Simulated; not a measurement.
Sr$_{3}$SbN:
Space group Pm-3m (No. 221); a = 5.179 Å, b = 5.179 Å, c = 5.179 Å, α = 90.00°, β = 90.00°, γ = 90.00°

| atom | site | symmetry | x | y | z |
|---|---|---|---|---|---|
| Sr | 3c | 4/mm.m | 0.0000 | 0.5000 | 0.5000 |
| Sb | 1a | m-3m | 0.0000 | 0.0000 | 0.0000 |
| N | 1b | m-3m | 0.5000 | 0.5000 | 0.5000 |

A property workflow with the unnamed program at the HSE06 level (PAW), all on one shared machine, so costs are rough. They are CPU times relative to one bare SCF run on the 4×4×4 mesh, and much of their spread comes from the meshes listed.

```
step                                   k-mesh, cutoff  relative cost
-------------------------------------  --------------  -------------
final relaxation                        4×4×4, 420 eV              8
SCF, bands and DOS                      4×4×4, 420 eV             20
HSE06 with spin–orbit coupling          3×3×3, 420 eV              5
Bader charges                           4×4×4, 420 eV            0.7
six volumes for the equation of state   4×4×4, 420 eV              7
```

What the dearer levels buy for the gap (measured 1.15 eV: temperature not stated; phase assumed; as given in arXiv:2404.16494):

```
level               k-mesh, cutoff  gap (eV)  cost per irreducible k-point (with the extra band points)  miss (eV)
------------------  --------------  --------  ---------------------------------------------------------  ---------
HSE06                4×4×4, 420 eV      0.97                                                          1      -0.18
HSE06 + spin–orbit   3×3×3, 420 eV      0.89                                                         10      -0.26
```

The cheapest level within 20 % of the measured gap is HSE06.

The workflow started from a Materials Project entry (that database holds measured and hypothetical structures alike); the Crystallography Open Database copy checked does not list it. Its standing as an ambient phase is unchecked. The HSE06 relaxation kept the symmetry of its start; whether a distortion lowers the energy is not shown. Scalar-relativistic: spin–orbit coupling is off unless named, which matters more the heavier the elements.

Potentials: the later of the program's two PAW sets.
